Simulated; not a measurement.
# AlH3+ (doublet): correlated methods under varied settings at distance Al1–H3 = 3.411 Å

What do other methods and options give for AlH3+ (doublet) at this geometry, and how long do they take?

Program: an electronic-structure code, Gaussian basis. Level of theory: the settings change from run to run. These are calculated values, not measurements.

39 further runs of the same task are left out: 20 for a known fault of the program, 14 that didn't finish, 5 set aside as unsound or not needed.

### Step 1. The geometry

The geometry derives from a PBE0/def2-TZVP stationary point (not a proven minimum). One bond is set to the value named and the two fragments are kept rigid.

4 atoms, charge 1, spin multiplicity 2.

Atoms are counted from 1 here; the program's logs count them from 0.

Bond lengths: Al1–H2 1.560 Å.

### Step 2. CASCI(3,2)/6-31G

in.yaml reads:

```yaml
crystal:
  periodic: [false, false, false]
  atoms:
    - {symbol: Al, position_ang: [0.000000, 0.050408, -0.061800]}
    - {symbol: H, position_ang: [0.000000, 0.219450, -1.612998]}
    - {symbol: H, position_ang: [0.000000, 0.419937, 3.329124]}
    - {symbol: H, position_ang: [0.000000, -1.988764, -0.061800]}
basis:
  gaussian: {orbitals: 6-31G}
total_charge: 1
magnetization: {spin_polarized: false, initial_magnetization: 1}
correlation: {active_space: {window: {electrons: 3, orbitals: 2}, fixed_orbitals: true}}
output: {forces: true}
```

Command:

```
$ dft run in.yaml --threads 1 --pin off --events-out ev --progress --plain --max-ram 2393MiB
```

What it wrote:

```text
Functional definition: HF
  name "HF"
  cite "Fock, Z. Phys. 61, 126 (1930) doi:10.1007/BF01340294"
  parent pbe
  exchange = exact_x
  correlation = 0
234 factors; integrals over basis functions are off by at most 3.0e-4 eV
mean field evaluation 1: about -6613.5040 eV, gradient 9.3e0 eV
mean field evaluation 2: about -6613.5052 eV, gradient 9.3e0 eV
mean field evaluation 4: about -6616.0994 eV, gradient 3.1e0 eV
mean field evaluation 8: about -6616.3336 eV, gradient 2.3e-1 eV
mean field evaluation 16: about -6616.3324 eV, gradient 5.1e-6 eV
mean field -6616.33236483 eV, -243.1457296962 hartree, gradient 5.1e-6 eV, S^2 0.750000; 1 other end points of the search recorded, 0 dependent functions left out
reference -6616.33236483 eV, -243.1457296962 hartree; 8, 7 occupied and 11, 12 virtual orbitals, 234 factors
state -6616.33236483 eV, -243.1457296962 hartree
the calculation of the forces begins
Total energy: -6616.33236483 eV, -243.1457296962 hartree
Atom 0 at     0.000000     0.050408    -0.061800 Å, force     0.000000    -4.469033    -0.929879 eV/Å
Atom 1 at     0.000000     0.219450    -1.612998 Å, force     0.000000     1.694119    -0.265532 eV/Å
Atom 2 at     0.000000     0.419937     3.329124 Å, force     0.000000     0.007927    -0.049197 eV/Å
Atom 3 at     0.000000    -1.988764    -0.061800 Å, force    -0.000000     2.766987     1.244607 eV/Å
Dipole moment:     0.000000     0.455111     0.263422 e Å
```

Run time: 0.15 s. Hardware: 1 thread of Arm Neoverse V1, shared host.

From the report: 2 determinants; active occupations 2.00, 1.00. With so small a space the active step adds no correlation: the energy is the mean field's.

### Step 3. CASSCF(5,3)/cc-pVDZ

in.yaml: that of step 2 with these lines changed.

```diff
@@ -8,6 +8,6 @@
 basis:
-  gaussian: {orbitals: 6-31G}
+  gaussian: {orbitals: cc-pVDZ}
 total_charge: 1
 magnetization: {spin_polarized: false, initial_magnetization: 1}
-correlation: {active_space: {window: {electrons: 3, orbitals: 2}, fixed_orbitals: true}}
-output: {forces: true}
+correlation: {active_space: {window: {electrons: 5, orbitals: 3}}}
+scf: {lower_state_search: full}
```

Same command.

What it wrote:

```text
Functional definition: HF
  name "HF"
  cite "Fock, Z. Phys. 61, 126 (1930) doi:10.1007/BF01340294"
  parent pbe
  exchange = exact_x
  correlation = 0
308 factors; integrals over basis functions are off by at most 1.6e-3 eV
mean field evaluation 1: about -6614.5159 eV, gradient 1.0e1 eV
mean field evaluation 2: about -6614.5159 eV, gradient 1.0e1 eV
mean field evaluation 4: about -6617.0383 eV, gradient 3.0e0 eV
mean field evaluation 8: about -6617.2175 eV, gradient 2.7e-1 eV
mean field evaluation 16: about -6617.2192 eV, gradient 9.0e-2 eV
mean field evaluation 32: about -6617.2188 eV, gradient 5.4e-7 eV
mean field -6617.21878749 eV, -243.1783051284 hartree, gradient 1.7e-6 eV, S^2 0.750000; 4 other end points of the search recorded, 0 dependent functions left out
reference -6617.21878749 eV, -243.1783051284 hartree; 8, 7 occupied and 25, 26 virtual orbitals, 308 factors
state -6617.21878749 eV, -243.1783051284 hartree
Total energy: -6617.21878749 eV, -243.1783051284 hartree
```

Run time: 0.39 s. Hardware: 1 thread of Arm Neoverse V1, shared host.

From the report: 3 determinants; active occupations 2.00, 2.00, 1.00. With so small a space the active step adds no correlation: the energy is the mean field's.

### Step 4. MP2 on UHF/def2-SVP

in.yaml reads:

```yaml
crystal:
  periodic: [false, false, false]
  atoms:
    - {symbol: Al, position_ang: [0.000000, 0.050408, -0.061800]}
    - {symbol: H, position_ang: [0.000000, 0.219450, -1.612998]}
    - {symbol: H, position_ang: [0.000000, 0.419937, 3.329124]}
    - {symbol: H, position_ang: [0.000000, -1.988764, -0.061800]}
basis:
  gaussian: {orbitals: def2-SVP}
total_charge: 1
magnetization: {spin_polarized: true, initial_magnetization: 1}
correlation: {method: mp2, electrons: outside_noble_gas}
```

The command is unchanged.

What it wrote (excerpt; [...] marks lines left out):

```text
Functional definition: HF
  name "HF"
  cite "Fock, Z. Phys. 61, 126 (1930) doi:10.1007/BF01340294"
  parent pbe
[...]
313 factors; integrals over basis functions are off by at most 1.8e-3 eV
[...]
mean field -6615.61683525 eV, -243.1194344692 hartree, gradient 2.3e-6 eV, S^2 1.477476; 10 other end points of the search recorded, 0 dependent functions left out
5 core orbitals not correlated: weight in the atoms' cores, before any rotation towards them, 1.000 or more for the frozen orbitals, at most 0.000 for the correlated occupied ones
reference -6615.61683525 eV, -243.1194344692 hartree; 3, 2 occupied and 25, 26 virtual orbitals, 313 factors
second order -0.96545313 eV of doubles, -0.00000000 eV of singles
Total energy: -6616.58228838 eV, -243.1549142174 hartree
```

It took 0.39 s on 1 thread of Arm Neoverse V1, shared host.

From the report: ⟨S²⟩ of the determinant 1.477 (pure doublet: 0.75). The determinant is far from a pure spin state, so its energy mixes those of several spin states (harmless only where they are near-degenerate, as at dissociation).

### Step 5. MRCISD+Q(relaxed)(1,2)/cc-pVDZ

in.yaml: that of step 4 with these lines changed.

```diff
@@ -8,5 +8,5 @@
 basis:
-  gaussian: {orbitals: def2-SVP}
+  gaussian: {orbitals: cc-pVDZ}
 total_charge: 1
-magnetization: {spin_polarized: true, initial_magnetization: 1}
-correlation: {method: mp2, electrons: outside_noble_gas}
+magnetization: {spin_polarized: false, initial_magnetization: 1}
+correlation: {method: fic_mrcisd_q_relaxed, electrons: outside_noble_gas, active_space: {window: {electrons: 1, orbitals: 2}}}
```

Same command.

What it wrote (excerpt; [...] marks lines left out):

```text
Functional definition: HF
  name "HF"
  cite "Fock, Z. Phys. 61, 126 (1930) doi:10.1007/BF01340294"
  parent pbe
[...]
308 factors; integrals over basis functions are off by at most 1.6e-3 eV
[...]
mean field -6617.21878749 eV, -243.1783051284 hartree, gradient 1.7e-6 eV, S^2 0.750000; 1 other end points of the search recorded, 0 dependent functions left out
reference -6617.21878749 eV, -243.1783051284 hartree; 8, 7 occupied and 25, 26 virtual orbitals, 308 factors
state -6617.21878749 eV, -243.1783051284 hartree
contracted CI cycle   1: correlation 0.00000000 eV, 0.0000000000 hartree, residual 9.22e0 eV
contracted CI cycle   2: correlation -2.05734711 eV, -0.0756061117 hartree, residual 2.25e0 eV
contracted CI cycle   3: correlation -2.22474475 eV, -0.0817578614 hartree, residual 8.92e-1 eV
contracted CI cycle   4: correlation -2.25860475 eV, -0.0830021936 hartree, residual 4.71e-1 eV
contracted CI cycle   5: correlation -2.26709599 eV, -0.0833142410 hartree, residual 2.80e-1 eV
contracted CI cycle   6: correlation -2.26996505 eV, -0.0834196770 hartree, residual 1.25e-1 eV
contracted CI cycle   7: correlation -2.27045858 eV, -0.0834378137 hartree, residual 4.73e-2 eV
contracted CI cycle   8: correlation -2.27052698 eV, -0.0834403275 hartree, residual 2.02e-2 eV
contracted CI cycle   9: correlation -2.27053921 eV, -0.0834407769 hartree, residual 8.30e-3 eV
contracted CI cycle  10: correlation -2.27054152 eV, -0.0834408618 hartree, residual 4.00e-3 eV
contracted CI cycle  11: correlation -2.27054215 eV, -0.0834408849 hartree, residual 2.05e-3 eV
contracted CI cycle  12: correlation -2.27054227 eV, -0.0834408895 hartree, residual 8.31e-4 eV
contracted CI cycle  13: correlation -2.27054229 eV, -0.0834408901 hartree, residual 2.74e-4 eV
state -6617.21878749 eV, -243.1783051284 hartree; corrected -6619.75764714 eV, -243.2716064994 hartree
WARN: 1 active orbitals are nearly empty or full. The corrections depend on them more than the energy does, and are more stable in an active space without them
Total energy: -6619.75764714 eV, -243.2716064994 hartree
```

Run time: 0.54 s. Hardware: 1 thread of Arm Neoverse V1, shared host.

From the report: 2 determinants; active occupations 1.00, 0.00. The report marks this result as in doubt.

### Step 6. MRCISD+Q(5,4)/cc-pVDZ

in.yaml: that of step 5 with these lines changed.

```diff
@@ -11,2 +11,3 @@
 magnetization: {spin_polarized: false, initial_magnetization: 1}
-correlation: {method: fic_mrcisd_q_relaxed, electrons: outside_noble_gas, active_space: {window: {electrons: 1, orbitals: 2}}}
+correlation: {method: fic_mrcisd_q, electrons: outside_noble_gas, active_space: {window: {electrons: 5, orbitals: 4}}}
+accuracy: high
```

The command is unchanged.

What it wrote (excerpt; [...] marks lines left out):

```text
Functional definition: HF
  name "HF"
  cite "Fock, Z. Phys. 61, 126 (1930) doi:10.1007/BF01340294"
  parent pbe
[...]
651 factors; integrals over basis functions are off by at most 3.9e-9 eV
[...]
mean field -6617.21879584 eV, -243.1783054351 hartree, gradient 2.2e-8 eV, S^2 0.750000; 1 other end points of the search recorded, 0 dependent functions left out
reference -6617.21879584 eV, -243.1783054351 hartree; 8, 7 occupied and 25, 26 virtual orbitals, 651 factors
state -6618.29032795 eV, -243.2176835140 hartree
contracted CI cycle   1: correlation 0.00000000 eV, 0.0000000000 hartree, residual 7.68e0 eV
contracted CI cycle   2: correlation -1.21710482 eV, -0.0447277771 hartree, residual 1.75e0 eV
contracted CI cycle   3: correlation -1.28060682 eV, -0.0470614325 hartree, residual 4.91e-1 eV
contracted CI cycle   4: correlation -1.28745880 eV, -0.0473132384 hartree, residual 2.02e-1 eV
[...]
contracted CI cycle   7: correlation -1.28851767 eV, -0.0473521509 hartree, residual 7.26e-3 eV
contracted CI cycle   8: correlation -1.28851896 eV, -0.0473521984 hartree, residual 2.27e-3 eV
contracted CI cycle   9: correlation -1.28851908 eV, -0.0473522027 hartree, residual 8.18e-4 eV
contracted CI cycle  10: correlation -1.28851909 eV, -0.0473522033 hartree, residual 3.11e-4 eV
contracted CI cycle  11: correlation -1.28851910 eV, -0.0473522034 hartree, residual 1.06e-4 eV
contracted CI cycle  12: correlation -1.28851910 eV, -0.0473522034 hartree, residual 3.46e-5 eV
contracted CI cycle  13: correlation -1.28851910 eV, -0.0473522034 hartree, residual 1.03e-5 eV
contracted CI cycle  14: correlation -1.28851910 eV, -0.0473522034 hartree, residual 3.18e-6 eV
contracted CI cycle  15: correlation -1.28851910 eV, -0.0473522034 hartree, residual 8.95e-7 eV
state -6618.29032795 eV, -243.2176835140 hartree; corrected -6619.62994769 eV, -243.2669136313 hartree
Total energy: -6619.62994769 eV, -243.2669136313 hartree
```

It took 0.63 s on 1 thread of Arm Neoverse V1, shared host.

From the report: 24 determinants; active occupations 2.00, 1.81, 1.00, 0.19.

### Step 7. CASSCF(3,5)/6-31G

in.yaml: that of step 6 with these lines changed.

```diff
@@ -8,6 +8,5 @@
 basis:
-  gaussian: {orbitals: cc-pVDZ}
+  gaussian: {orbitals: 6-31G}
 total_charge: 1
 magnetization: {spin_polarized: false, initial_magnetization: 1}
-correlation: {method: fic_mrcisd_q, electrons: outside_noble_gas, active_space: {window: {electrons: 5, orbitals: 4}}}
-accuracy: high
+correlation: {active_space: {window: {electrons: 3, orbitals: 5}, states: [{multiplicity: 2, weights: [0.5, 1, 0.5]}, {multiplicity: 4, weights: [1]}]}}
```

The command is unchanged.

What it wrote:

```text
Functional definition: HF
  name "HF"
  cite "Fock, Z. Phys. 61, 126 (1930) doi:10.1007/BF01340294"
  parent pbe
  exchange = exact_x
  correlation = 0
393 factors; integrals over basis functions are off by at most 1.2e-7 eV
mean field evaluation 1: about -6613.5038 eV, gradient 9.3e0 eV
mean field evaluation 2: about -6613.5052 eV, gradient 9.3e0 eV
mean field evaluation 4: about -6616.0995 eV, gradient 3.1e0 eV
mean field evaluation 8: about -6616.3337 eV, gradient 2.3e-1 eV
mean field -6616.33239144 eV, -243.1457306741 hartree, gradient 5.3e-6 eV, S^2 0.750000; 1 other end points of the search recorded, 0 dependent functions left out
reference -6616.33239144 eV, -243.1457306741 hartree; 8, 7 occupied and 11, 12 virtual orbitals, 393 factors
state -6617.34208725 eV, -243.1828363110 hartree
state -6616.40786571 eV, -243.1485043026 hartree
state -6614.51320900 eV, -243.0788769526 hartree
state -6616.25144804 eV, -243.1427560591 hartree
Total energy: -6616.19565396 eV, -243.1407056645 hartree
```

It took 0.96 s on 1 thread of Arm Neoverse V1, shared host.

From the report: 50 determinants; active occupations (of the averaged states) 1.14, 1.05, 0.77, 0.04, 0.00.

### Step 8. BCCD(T) on ROHF/cc-pVDZ

in.yaml: that of step 7 with these lines changed.

```diff
@@ -8,5 +8,5 @@
 basis:
-  gaussian: {orbitals: 6-31G}
+  gaussian: {orbitals: cc-pVDZ}
 total_charge: 1
 magnetization: {spin_polarized: false, initial_magnetization: 1}
-correlation: {active_space: {window: {electrons: 3, orbitals: 5}, states: [{multiplicity: 2, weights: [0.5, 1, 0.5]}, {multiplicity: 4, weights: [1]}]}}
+correlation: {method: bccd_t, electrons: all, diis_vectors: 4}
```

Same command.

What it wrote (excerpt; [...] marks lines left out):

```text
Functional definition: HF
  name "HF"
  cite "Fock, Z. Phys. 61, 126 (1930) doi:10.1007/BF01340294"
  parent pbe
[...]
308 factors; integrals over basis functions are off by at most 1.6e-3 eV
[...]
mean field -6617.21878749 eV, -243.1783051284 hartree, gradient 1.7e-6 eV, S^2 0.750000; 1 other end points of the search recorded, 0 dependent functions left out
[...]
determinant -6617.21878749 eV, -243.1783051284 hartree, with singles and doubles -6619.71284636 eV, -243.2699601011 hartree
determinant -6616.54395651 eV, -243.1535055473 hartree, with singles and doubles -6619.71936651 eV, -243.2701997124 hartree
determinant -6616.54395651 eV, -243.1535055473 hartree, with singles and doubles -6619.69692154 eV, -243.2693748749 hartree
determinant -6617.21878749 eV, -243.1783051284 hartree, with singles and doubles -6619.69667818 eV, -243.2693659316 hartree
unrestricted determinant -6617.81601507 eV, -243.2002528369 hartree, S^2 1.4854
reference -6617.21878749 eV, -243.1783051284 hartree; 8, 7 occupied and 25, 26 virtual orbitals, 308 factors
second order -1.73470768 eV of doubles, -0.00029460 eV of singles
cycle   1  -2.47954013 eV  change   -1.6e-3 eV  update   1.7e-2
[...]
cycle  14  -2.47459712 eV  change   -4.4e-6 eV  update   1.4e-5
perturbative correction -0.05535180 eV, -0.0020341413 hartree
Total energy: -6619.74873641 eV, -243.2712790363 hartree
```

It took 2.8 s on 1 thread of Arm Neoverse V1, shared host.

From the report: correlation -2.5299 eV; largest double amplitude 0.17.

### Step 9. CISDT/6-31++G**

in.yaml: that of step 8 with these lines changed.

```diff
@@ -8,5 +8,7 @@
 basis:
-  gaussian: {orbitals: cc-pVDZ}
+  gaussian: {orbitals: "6-31++G**"}
 total_charge: 1
 magnetization: {spin_polarized: false, initial_magnetization: 1}
-correlation: {method: bccd_t, electrons: all, diis_vectors: 4}
+correlation: {active_space: {ras: {orbitals: [2, 1, 33], electrons: 5, max_holes: 3, max_particles: 3}, fixed_orbitals: true}}
+scf: {lower_state_search: full}
+output: {forces: true}
```

Launched as before.

What it wrote (excerpt; [...] marks lines left out):

```text
Functional definition: HF
  name "HF"
  cite "Fock, Z. Phys. 61, 126 (1930) doi:10.1007/BF01340294"
  parent pbe
[...]
348 factors; integrals over basis functions are off by at most 1.6e-3 eV
[...]
mean field -6616.81789759 eV, -243.1635726960 hartree, gradient 1.7e-6 eV, S^2 0.750000; 4 other end points of the search recorded, 0 dependent functions left out
reference -6616.81789759 eV, -243.1635726960 hartree; 8, 7 occupied and 33, 34 virtual orbitals, 348 factors
state -6619.05023803 eV, -243.2456096942 hartree
[...]
Total energy: -6619.05023803 eV, -243.2456096942 hartree
Atom 0 at     0.000000     0.050408    -0.061800 Å, force     0.000000    -3.215764    -0.720673 eV/Å
Atom 1 at     0.000000     0.219450    -1.612998 Å, force    -0.000000     1.315236    -0.187736 eV/Å
Atom 2 at     0.000000     0.419937     3.329124 Å, force     0.000000     0.004114    -0.058995 eV/Å
Atom 3 at     0.000000    -1.988764    -0.061800 Å, force    -0.000000     1.896414     0.967404 eV/Å
Dipole moment:     0.000000     0.279321     0.160477 e Å
```

It took 3.7 s on 1 thread of Arm Neoverse V1, shared host.

From the report: 126,584 determinants.

### Step 10. CCSDT on UHF/def2-SVPD

in.yaml reads:

```yaml
crystal:
  periodic: [false, false, false]
  atoms:
    - {symbol: Al, position_ang: [0.000000, 0.050408, -0.061800]}
    - {symbol: H, position_ang: [0.000000, 0.219450, -1.612998]}
    - {symbol: H, position_ang: [0.000000, 0.419937, 3.329124]}
    - {symbol: H, position_ang: [0.000000, -1.988764, -0.061800]}
basis:
  gaussian: {orbitals: def2-SVPD}
total_charge: 1
magnetization: {spin_polarized: true, initial_magnetization: 1}
correlation: {method: ccsdt, electrons: outside_noble_gas, diis_vectors: 12}
```

Launched as before.

What it wrote (excerpt; [...] marks lines left out):

```text
Functional definition: HF
  name "HF"
  cite "Fock, Z. Phys. 61, 126 (1930) doi:10.1007/BF01340294"
  parent pbe
[...]
766 factors; integrals over basis functions are off by at most 2.3e-7 eV
[...]
mean field -6615.70481541 eV, -243.1226676805 hartree, gradient 3.4e-6 eV, S^2 1.474463; 15 other end points of the search recorded, 0 dependent functions left out
determinant -6615.70481541 eV, -243.1226676805 hartree, with singles and doubles -6617.39571272 eV, -243.1848070105 hartree
determinant -6615.62773925 eV, -243.1198351838 hartree, with singles and doubles -6617.35735186 eV, -243.1833972751 hartree
determinant -6615.23943167 eV, -243.1055651436 hartree, with singles and doubles -6616.52498946 eV, -243.1528085211 hartree
determinant -6613.87914995 eV, -243.0555757124 hartree, with singles and doubles -6615.83697923 eV, -243.1275246113 hartree
[...]
determinant -6615.70481541 eV, -243.1226676805 hartree, with singles and doubles -6617.50313380 eV, -243.1887546626 hartree
determinant -6615.62773925 eV, -243.1198351838 hartree, with singles and doubles -6617.49208314 eV, -243.1883485580 hartree
determinant -6615.14135353 eV, -243.1019608383 hartree, with singles and doubles -6617.56380886 eV, -243.1909844299 hartree
determinant -6612.92256704 eV, -243.0204219388 hartree, with singles and doubles -6616.42582575 eV, -243.1491643218 hartree
5 core orbitals not correlated: weight in the atoms' cores, before any rotation towards them, 1.000 or more for the frozen orbitals, at most 0.000 for the correlated occupied ones
reference -6615.70481541 eV, -243.1226676805 hartree; 3, 2 occupied and 40, 41 virtual orbitals, 766 factors
second order -1.02111218 eV of doubles, -0.00000000 eV of singles
cycle   1  -1.28835327 eV  change   -2.7e-1 eV  update   6.0e-2
[...]
cycle  30  -1.89545453 eV  change    1.5e-7 eV  update   1.1e-7
Total energy: -6617.60026994 eV, -243.1923243497 hartree
```

Wall time 13 s (1 thread of Arm Neoverse V1, shared host).

From the report: ⟨S²⟩ of the determinant 1.474 (pure doublet: 0.75); correlation -1.8955 eV; T1 0.164; largest double amplitude 0.19. The determinant is far from a pure spin state, so its energy mixes those of several spin states (harmless only where they are near-degenerate, as at dissociation).

### Step 11. The runs in one table

Where basis and cores are those of an earlier FCI/cc-pVDZ run (-6619.6410 eV), and the state is the same kind, the miss against it is given. † marks a result that the program doubts.

| level | correlated | functions | energy (eV) | from FCI (meV) | time |
| --- | --- | --- | --- | --- | --- |
| CASCI(3,2)/6-31G |  | 19 | -6616.3324 |  | 0.15 s |
| CASSCF(5,3)/cc-pVDZ |  | 33 | -6617.2188 | 2422.2 | 0.39 s |
| MP2 on UHF/def2-SVP | outside noble gas | 33 | -6616.5823 |  | 0.39 s |
| MRCISD+Q(relaxed)(1,2)/cc-pVDZ † | outside noble gas | 33 | -6619.7576 | -116.7 | 0.54 s |
| MRCISD+Q(5,4)/cc-pVDZ | outside noble gas | 33 | -6619.6299 | 11.0 | 0.63 s |
| CASSCF(3,5)/6-31G (mean of several states) |  | 19 | -6616.1957 |  | 0.96 s |
| BCCD(T) on ROHF/cc-pVDZ | all | 33 | -6619.7487 |  | 2.8 s |
| CISDT/6-31++G** | valence | 41 | -6619.0502 |  | 3.7 s |
| CCSDT on UHF/def2-SVPD | outside noble gas | 48 | -6617.6003 |  | 13 s |

### Step 12. Results

| quantity | value |
| --- | --- |
| runs | 9 |
| quickest | CASCI(3,2)/6-31G, 0.15 s |
| slowest | CCSDT on UHF/def2-SVPD, 13 s |

What this shows: Total energies in different bases, with other cores or another treatment of relativity can't be set against each other. CCSDT on UHF/def2-SVPD took 83 times as long as CASCI(3,2)/6-31G; the jobs differ in more than the method. Among the correlated runs with a miss given, it spans -117 to +11 meV. Hartree-Fock, CASSCF and CASCI lack dynamic correlation by design.
